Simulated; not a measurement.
# C₄H₇N: geometry at several levels, part 2 of 2

Aim: geometry at several levels, for C₄H₇N, with the cost of each level.

Gaussian bases.

## Step 5: Relaxation, LDA/def2-SVP

File input.yaml:

```yaml
crystal:
  periodic: [false, false, false]
  atoms:
    - { symbol: C, position_ang: [-2.26789692, -0.80144792, -0.37073759] }
    - { symbol: C, position_ang: [-1.11857628, 0.14564234, -0.02773214] }
    - { symbol: C, position_ang: [0.25651811, -0.54535011, -0.13879358] }
    - { symbol: C, position_ang: [1.37956897, 0.33398601, 0.18352586] }
    - { symbol: "N", position_ang: [2.26405033, 1.05541536, 0.44661021] }
    - { symbol: H, position_ang: [-2.1802149, -1.18753966, -1.40772282] }
    - { symbol: H, position_ang: [-3.24678503, -0.28922567, -0.28614936] }
    - { symbol: H, position_ang: [-2.28867149, -1.67788169, 0.30999713] }
    - { symbol: H, position_ang: [-1.23877529, 0.54189213, 1.00244034] }
    - { symbol: H, position_ang: [-1.13164668, 1.02881032, -0.70061105] }
    - { symbol: H, position_ang: [0.29879057, -1.42753889, 0.5373046] }
    - { symbol: H, position_ang: [0.4060886, -0.93988221, -1.1679116] }
basis:
  gaussian: { orbitals: def2-SVP }
hamiltonian:
  xc: lda
relax:
  f_tol: 0.002
  max_steps: 150
```

Command:

```sh
$ dft run input.yaml --threads 4 --pin off --max-ram 10240MiB --backend cpu --events-out ev --progress --plain --runs-dir out
```

Standard output:

```text
Warning: RAYON_NUM_THREADS=4 ignored (pool sized by the plan → 4); use --threads N
The last accepted step is kept in <dir> (removed where the run ends without a failure and the disk answers)
Engine: dft, x86_64-unknown-linux-gnu
Functional definition: SPW92
  exchange = slater_x
  correlation = pw_c
1210 factors; their error is unknown
mean field evaluation 1: about -5682.9538 eV, gradient 6.9e1 eV
mean field evaluation 2: about -5665.4488 eV, gradient 1.1e2 eV
mean field evaluation 4: about -5694.9035 eV, gradient 9.9e0 eV
mean field evaluation 8: about -5695.1290 eV, gradient 2.1e-1 eV
mean field evaluation 16: about -5695.0736 eV, gradient 2.3e-4 eV
mean field -5695.07362875 eV, -209.2900955972 hartree, gradient 1.3e-5 eV, S^2 0.000000; 0 other end points of the search recorded, 0 dependent functions left out
the calculation of the forces begins
reference -5695.07365831 eV, -209.2900966833 hartree; 19, 19 occupied and 86, 86 virtual orbitals, 1210 factors
relax step   1: F+E_penalty+E_count = -5695.07362875 eV  Δ(F+E_penalty+E_count) = +0.000e0 eV  max|allowed force component| = 5.855e-1 eV/Å  Δτ_max = 0.0000 Å  (30 SCF iters, accepted)
these checks for a lower state are left out or cut short: starts, cluster_reference, orbital_swaps, neighbouring_geometries, increment
1210 factors; their error is unknown
mean field -5695.08923961 eV, -209.2906692857 hartree, gradient 8.3e-6 eV, S^2 0.000000; 0 other end points of the search recorded, 0 dependent functions left out
the calculation of the forces begins
reference -5695.08926899 eV, -209.2906703652 hartree; 19, 19 occupied and 86, 86 virtual orbitals, 1210 factors
relax step   2: F+E_penalty+E_count = -5695.08923961 eV  Δ(F+E_penalty+E_count) = -1.561e-2 eV  max|allowed force component| = 2.972e-1 eV/Å  Δτ_max = 0.0262 Å  (33 SCF iters, accepted)
these checks for a lower state are left out or cut short: starts, cluster_reference, orbital_swaps, neighbouring_geometries, increment
1210 factors; their error is unknown
mean field evaluation 32: about -5695.0916 eV, gradient 1.6e-3 eV
mean field -5695.09156246 eV, -209.2907546489 hartree, gradient 8.0e-6 eV, S^2 0.000000; 0 other end points of the search recorded, 0 dependent functions left out
the calculation of the forces begins
reference -5695.09159174 eV, -209.2907557247 hartree; 19, 19 occupied and 86, 86 virtual orbitals, 1210 factors
relax step   3: F+E_penalty+E_count = -5695.09156246 eV  Δ(F+E_penalty+E_count) = -2.323e-3 eV  max|allowed force component| = 3.277e-2 eV/Å  Δτ_max = 0.0056 Å  (33 SCF iters, accepted)
these checks for a lower state are left out or cut short: starts, cluster_reference, orbital_swaps, neighbouring_geometries, increment
1210 factors; their error is unknown
mean field -5695.09165689 eV, -209.2907581190 hartree, gradient 1.7e-5 eV, S^2 0.000000; 0 other end points of the search recorded, 0 dependent functions left out
the calculation of the forces begins
reference -5695.09168616 eV, -209.2907591947 hartree; 19, 19 occupied and 86, 86 virtual orbitals, 1210 factors
relax step   4: F+E_penalty+E_count = -5695.09165689 eV  Δ(F+E_penalty+E_count) = -9.443e-5 eV  max|allowed force component| = 7.031e-3 eV/Å  Δτ_max = 0.0024 Å  (22 SCF iters, accepted)
these checks for a lower state are left out or cut short: starts, cluster_reference, orbital_swaps, neighbouring_geometries, increment
1210 factors; their error is unknown
mean field -5695.09166295 eV, -209.2907583418 hartree, gradient 8.3e-5 eV, S^2 0.000000; 0 other end points of the search recorded, 0 dependent functions left out
the calculation of the forces begins
reference -5695.09169223 eV, -209.2907594175 hartree; 19, 19 occupied and 86, 86 virtual orbitals, 1210 factors
relax step   5: F+E_penalty+E_count = -5695.09166295 eV  Δ(F+E_penalty+E_count) = -6.064e-6 eV  max|allowed force component| = 2.478e-3 eV/Å  Δτ_max = 0.0009 Å  (19 SCF iters, accepted)
these checks for a lower state are left out or cut short: starts, cluster_reference, orbital_swaps, neighbouring_geometries, increment
1210 factors; their error is unknown
mean field -5695.09166361 eV, -209.2907583658 hartree, gradient 6.4e-5 eV, S^2 0.000000; 0 other end points of the search recorded, 0 dependent functions left out
the calculation of the forces begins
reference -5695.09169288 eV, -209.2907594415 hartree; 19, 19 occupied and 86, 86 virtual orbitals, 1210 factors
relax step   6: F+E_penalty+E_count = -5695.09166361 eV  Δ(F+E_penalty+E_count) = -6.543e-7 eV  max|allowed force component| = 3.651e-4 eV/Å  Δτ_max = 0.0007 Å  (20 SCF iters, accepted)
1210 factors; their error is unknown
mean field evaluation 64: about -5695.0917 eV, gradient 1.2e-3 eV
mean field -5695.09166361 eV, -209.2907583658 hartree, gradient 6.4e-5 eV, S^2 0.000000; 1 other end points of the search recorded, 0 dependent functions left out
the calculation of the forces begins
reference -5695.09169288 eV, -209.2907594415 hartree; 19, 19 occupied and 86, 86 virtual orbitals, 1210 factors
Total energy: -5695.09169288 eV, -209.2907594415 hartree
Atom 0 at    -2.245328    -0.794675    -0.367494 Å, force     0.000082    -0.000028     0.000010 eV/Å
Atom 1 at    -1.115199     0.146891    -0.027033 Å, force     0.000035     0.000161     0.000015 eV/Å
Atom 2 at     0.240713    -0.539160    -0.137708 Å, force    -0.000217    -0.000049     0.000001 eV/Å
Atom 3 at     1.356348     0.323884     0.179350 Å, force    -0.000164    -0.000330    -0.000106 eV/Å
Atom 4 at     2.239546     1.038760     0.439394 Å, force     0.000365     0.000353     0.000129 eV/Å
Atom 5 at    -2.150847    -1.183327    -1.405411 Å, force     0.000032     0.000013     0.000014 eV/Å
Atom 6 at    -3.233286    -0.295893    -0.287210 Å, force    -0.000080     0.000061    -0.000006 eV/Å
Atom 7 at    -2.259228    -1.674547     0.312858 Å, force     0.000066    -0.000050     0.000004 eV/Å
Atom 8 at    -1.234843     0.546859     1.004689 Å, force     0.000017    -0.000068    -0.000182 eV/Å
Atom 9 at    -1.127430     1.033999    -0.699067 Å, force    -0.000006    -0.000169     0.000104 eV/Å
Atom 10 at     0.277234    -1.426833     0.536959 Å, force    -0.000076    -0.000015     0.000214 eV/Å
Atom 11 at     0.384769    -0.939078    -1.169109 Å, force    -0.000054     0.000121    -0.000198 eV/Å
Dipole moment:    -0.677880    -0.452888    -0.172203 e Å
```

It took 8.4 s on 4 threads of Intel Xeon at 2.50GHz (Skylake/Cascade Lake), shared host; peak memory 0.15 GiB.

Step by step:

| step | energy from step 1 (eV) | largest force component (eV/Å) |
| --- | --- | --- |
| 1 | 0.0000 | 0.5855 |
| 2 | -0.0156 | 0.2972 |
| 3 | -0.0179 | 0.0328 |
| 4 | -0.0180 | 0.0070 |
| 5 | -0.0180 | 0.0025 |
| 6 | -0.0180 | 0.0004 |

Step 1 is the start.

Before: Bond lengths: C1–C2 1.528 Å, C2–C3 1.543 Å, C3–C4 1.462 Å, C4–N5 1.171 Å, C1–H6 1.110 Å, C1–H7 1.108 Å, C1–H8 1.110 Å, C2–H9 1.110 Å, C2–H10 1.110 Å, C3–H11 1.112 Å, C3–H12 1.112 Å. Angles (14 of 19 angles, heavy atoms first): C1–C2–C3 112.1°, C2–C3–C4 113.5°, C3–C4–N5 178.9°, C1–C2–H9 110.4°, C1–C2–H10 110.4°, C3–C2–H9 108.9°, C3–C2–H10 108.8°, C2–C1–H6 111.5°, C2–C1–H7 111.1°, C2–C1–H8 111.5°, C2–C3–H11 110.2°, C2–C3–H12 110.2°, C4–C3–H11 108.3°, C4–C3–H12 108.3°.

After: Bond lengths: C1–C2 1.510 Å, C2–C3 1.524 Å, C3–C4 1.446 Å, C4–N5 1.166 Å, C1–H6 1.112 Å, C1–H7 1.110 Å, C1–H8 1.112 Å, C2–H9 1.113 Å, C2–H10 1.113 Å, C3–H11 1.116 Å, C3–H12 1.116 Å. Angles (14 of 19 angles, heavy atoms first): C1–C2–C3 111.6°, C2–C3–C4 113.7°, C3–C4–N5 178.7°, C1–C2–H9 110.7°, C1–C2–H10 110.7°, C3–C2–H9 109.0°, C3–C2–H10 109.0°, C2–C1–H6 111.4°, C2–C1–H7 111.7°, C2–C1–H8 111.4°, C2–C3–H11 110.1°, C2–C3–H12 110.1°, C4–C3–H11 108.5°, C4–C3–H12 108.5°.

## Step 6: Relaxation, PBE-D4/def2-SVP

Changes to input.yaml since step 5:

```diff
@@ -18,3 +18,4 @@
 hamiltonian:
-  xc: lda
+  xc: pbe
+  dispersion: d4
 relax:
```

Command:

```sh
$ dft run input.yaml --threads 4 --pin off --max-ram 10240MiB --backend cpu --events-out ev --progress --plain --runs-dir out
```

Standard output:

```text
Warning: RAYON_NUM_THREADS=4 ignored (pool sized by the plan → 4); use --threads N
[... 2 set-up lines as earlier in the session ...]
Functional definition: PBE
  parameter kappa = 0.804
  parameter beta = 0.06672455060314922
  exchange = pbe_x(kappa = kappa, mu = beta*pi^2/3)
  correlation = pbe_c(beta = beta)
1210 factors; their error is unknown
mean field evaluation 1: about -5729.0273 eV, gradient 6.6e1 eV
mean field evaluation 2: about -5713.2187 eV, gradient 1.0e2 eV
mean field evaluation 4: about -5739.8957 eV, gradient 8.1e0 eV
mean field evaluation 8: about -5740.0502 eV, gradient 1.8e-1 eV
mean field evaluation 16: about -5739.9932 eV, gradient 2.2e-4 eV
mean field -5739.99322587 eV, -210.9408603437 hartree, gradient 9.9e-6 eV, S^2 0.000000; 0 other end points of the search recorded, 0 dependent functions left out
the calculation of the forces begins
reference -5739.99325764 eV, -210.9408615112 hartree; 19, 19 occupied and 86, 86 virtual orbitals, 1210 factors
relax step   1: F+E_penalty+E_count = -5740.18908776 eV  Δ(F+E_penalty+E_count) = +0.000e0 eV  max|allowed force component| = 2.621e-2 eV/Å  Δτ_max = 0.0000 Å  (29 SCF iters, accepted)
these checks for a lower state are left out or cut short: starts, cluster_reference, orbital_swaps, neighbouring_geometries, increment
1210 factors; their error is unknown
mean field -5739.99320507 eV, -210.9408595792 hartree, gradient 1.4e-5 eV, S^2 0.000000; 0 other end points of the search recorded, 0 dependent functions left out
the calculation of the forces begins
reference -5739.99323684 eV, -210.9408607466 hartree; 19, 19 occupied and 86, 86 virtual orbitals, 1210 factors
relax step   2: F+E_penalty+E_count = -5740.18910606 eV  Δ(F+E_penalty+E_count) = -1.831e-5 eV  max|allowed force component| = 1.090e-2 eV/Å  Δτ_max = 0.0009 Å  (22 SCF iters, accepted)
these checks for a lower state are left out or cut short: starts, cluster_reference, orbital_swaps, neighbouring_geometries, increment
1210 factors; their error is unknown
mean field -5739.99320275 eV, -210.9408594939 hartree, gradient 5.6e-5 eV, S^2 0.000000; 0 other end points of the search recorded, 0 dependent functions left out
the calculation of the forces begins
reference -5739.99323451 eV, -210.9408606612 hartree; 19, 19 occupied and 86, 86 virtual orbitals, 1210 factors
relax step   3: F+E_penalty+E_count = -5740.18911189 eV  Δ(F+E_penalty+E_count) = -5.830e-6 eV  max|allowed force component| = 5.334e-3 eV/Å  Δτ_max = 0.0006 Å  (20 SCF iters, accepted)
these checks for a lower state are left out or cut short: starts, cluster_reference, orbital_swaps, neighbouring_geometries, increment
1210 factors; their error is unknown
mean field evaluation 32: about -5739.9932 eV, gradient 7.5e-2 eV
mean field -5739.99320180 eV, -210.9408594592 hartree, gradient 6.8e-5 eV, S^2 0.000000; 0 other end points of the search recorded, 0 dependent functions left out
the calculation of the forces begins
reference -5739.99323357 eV, -210.9408606264 hartree; 19, 19 occupied and 86, 86 virtual orbitals, 1210 factors
relax step   4: F+E_penalty+E_count = -5740.18911492 eV  Δ(F+E_penalty+E_count) = -3.025e-6 eV  max|allowed force component| = 3.291e-3 eV/Å  Δτ_max = 0.0008 Å  (19 SCF iters, accepted)
these checks for a lower state are left out or cut short: starts, cluster_reference, orbital_swaps, neighbouring_geometries, increment
1210 factors; their error is unknown
mean field -5739.99319769 eV, -210.9408593081 hartree, gradient 8.5e-5 eV, S^2 0.000000; 0 other end points of the search recorded, 0 dependent functions left out
the calculation of the forces begins
reference -5739.99322946 eV, -210.9408604753 hartree; 19, 19 occupied and 86, 86 virtual orbitals, 1210 factors
relax step   5: F+E_penalty+E_count = -5740.18911679 eV  Δ(F+E_penalty+E_count) = -1.867e-6 eV  max|allowed force component| = 3.037e-3 eV/Å  Δτ_max = 0.0010 Å  (19 SCF iters, accepted)
these checks for a lower state are left out or cut short: starts, cluster_reference, orbital_swaps, neighbouring_geometries, increment
1210 factors; their error is unknown
mean field -5739.99319696 eV, -210.9408592811 hartree, gradient 3.8e-5 eV, S^2 0.000000; 0 other end points of the search recorded, 0 dependent functions left out
the calculation of the forces begins
reference -5739.99322872 eV, -210.9408604483 hartree; 19, 19 occupied and 86, 86 virtual orbitals, 1210 factors
relax step   6: F+E_penalty+E_count = -5740.18911713 eV  Δ(F+E_penalty+E_count) = -3.438e-7 eV  max|allowed force component| = 1.171e-4 eV/Å  Δτ_max = 0.0003 Å  (18 SCF iters, accepted)
1210 factors; their error is unknown
mean field evaluation 64: about -5739.9932 eV, gradient 1.0e-5 eV
mean field -5739.99319696 eV, -210.9408592811 hartree, gradient 3.8e-5 eV, S^2 0.000000; 1 other end points of the search recorded, 0 dependent functions left out
the calculation of the forces begins
reference -5739.99322872 eV, -210.9408604483 hartree; 19, 19 occupied and 86, 86 virtual orbitals, 1210 factors
Total energy: -5740.18914889 eV, -210.9480603818 hartree
Atom 0 at    -2.267159    -0.800952    -0.370649 Å, force    -0.000023    -0.000057    -0.000020 eV/Å
Atom 1 at    -1.118097     0.145608    -0.027600 Å, force    -0.000020     0.000045     0.000024 eV/Å
Atom 2 at     0.255858    -0.546346    -0.138821 Å, force    -0.000117    -0.000045    -0.000029 eV/Å
Atom 3 at     1.379177     0.332981     0.183410 Å, force     0.000025    -0.000049    -0.000019 eV/Å
Atom 4 at     2.261341     1.057378     0.446145 Å, force     0.000014     0.000068     0.000015 eV/Å
Atom 5 at    -2.180080    -1.186878    -1.407644 Å, force     0.000015    -0.000009    -0.000072 eV/Å
Atom 6 at    -3.245963    -0.288936    -0.285972 Å, force    -0.000009     0.000082     0.000026 eV/Å
Atom 7 at    -2.288331    -1.677798     0.309481 Å, force     0.000032    -0.000007     0.000052 eV/Å
Atom 8 at    -1.237972     0.542149     1.002486 Å, force     0.000021    -0.000056     0.000014 eV/Å
Atom 9 at    -1.130649     1.028915    -0.700136 Å, force     0.000031    -0.000028    -0.000028 eV/Å
Atom 10 at     0.298419    -1.428369     0.537291 Å, force     0.000003     0.000016     0.000038 eV/Å
Atom 11 at     0.405907    -0.940871    -1.167771 Å, force     0.000027     0.000040    -0.000001 eV/Å
Dipole moment:    -0.665783    -0.446765    -0.169711 e Å
```

It took 13 s on 4 threads of Intel Xeon at 2.50GHz (Skylake/Cascade Lake), shared host; peak memory 0.15 GiB.

Step by step:

```csv
step,energy from step 1 (eV),largest force component (eV/Å)
1,0.0000,0.0262
2,0.0000,0.0109
3,0.0000,0.0053
4,0.0000,0.0033
5,0.0000,0.0030
6,0.0000,0.0001
```

Step 1 is the start.

Before: Bond lengths: C1–C2 1.528 Å, C2–C3 1.543 Å, C3–C4 1.462 Å, C4–N5 1.171 Å, C1–H6 1.110 Å, C1–H7 1.108 Å, C1–H8 1.110 Å, C2–H9 1.110 Å, C2–H10 1.110 Å, C3–H11 1.112 Å, C3–H12 1.112 Å. Angles (14 of 19 angles, heavy atoms first): C1–C2–C3 112.1°, C2–C3–C4 113.5°, C3–C4–N5 178.9°, C1–C2–H9 110.4°, C1–C2–H10 110.4°, C3–C2–H9 108.9°, C3–C2–H10 108.8°, C2–C1–H6 111.5°, C2–C1–H7 111.1°, C2–C1–H8 111.5°, C2–C3–H11 110.2°, C2–C3–H12 110.2°, C4–C3–H11 108.3°, C4–C3–H12 108.3°.

After: Bond lengths: C1–C2 1.528 Å, C2–C3 1.542 Å, C3–C4 1.462 Å, C4–N5 1.171 Å, C1–H6 1.110 Å, C1–H7 1.108 Å, C1–H8 1.110 Å, C2–H9 1.110 Å, C2–H10 1.110 Å, C3–H11 1.112 Å, C3–H12 1.112 Å. Angles (14 of 19 angles, heavy atoms first): C1–C2–C3 112.1°, C2–C3–C4 113.5°, C3–C4–N5 178.7°, C1–C2–H9 110.4°, C1–C2–H10 110.4°, C3–C2–H9 108.9°, C3–C2–H10 108.9°, C2–C1–H6 111.5°, C2–C1–H7 111.2°, C2–C1–H8 111.5°, C2–C3–H11 110.2°, C2–C3–H12 110.2°, C4–C3–H11 108.3°, C4–C3–H12 108.3°.

## Step 7: Geometries side by side

| level | C1–C2 (Å) | C2–C3 (Å) | C3–C4 (Å) | rotational constants (MHz) | dipole (D) | CPU time |
| --- | --- | --- | --- | --- | --- | --- |
| HF/STO-3G | 1.5404 | 1.5503 | 1.4921 | 23731, 2221.6, 2110.8 | 3.28 | 17 s |
| HF/6-31G* | 1.5270 | 1.5354 | 1.4728 | 24154, 2267.2, 2154.2 | 4.26 | 34 s |
| LDA/def2-SVP | 1.5099 | 1.5236 | 1.4457 | 24009, 2274.6, 2163 | 4.00 | 26 s |
| PBE-D4/def2-SVP | 1.5277 | 1.5424 | 1.4625 | 23704, 2229.1, 2119.3 | 3.94 | 42 s |

Constants are for the commonest isotopes at the equilibrium geometry; times are CPU times of the relaxations.

## Step 8: What came out

What follows sums up all 2 parts.

| quantity | value |
| --- | --- |
| C1–C2 at PBE-D4/def2-SVP | 1.528 Å |
| C2–C3 at PBE-D4/def2-SVP | 1.542 Å |
| C3–C4 at PBE-D4/def2-SVP | 1.462 Å |

What this shows: The C1–C2 distance spreads over 0.031 Å, from LDA/def2-SVP (shortest) to HF/STO-3G. Measured dipole moment of C4H7N: 4.07 D (NIST CCCBDB Release 22 (SRD 101), experimental dipoles). This calculation gives 3.94 D (-3.3 %). That is PBE-D4/def2-SVP.
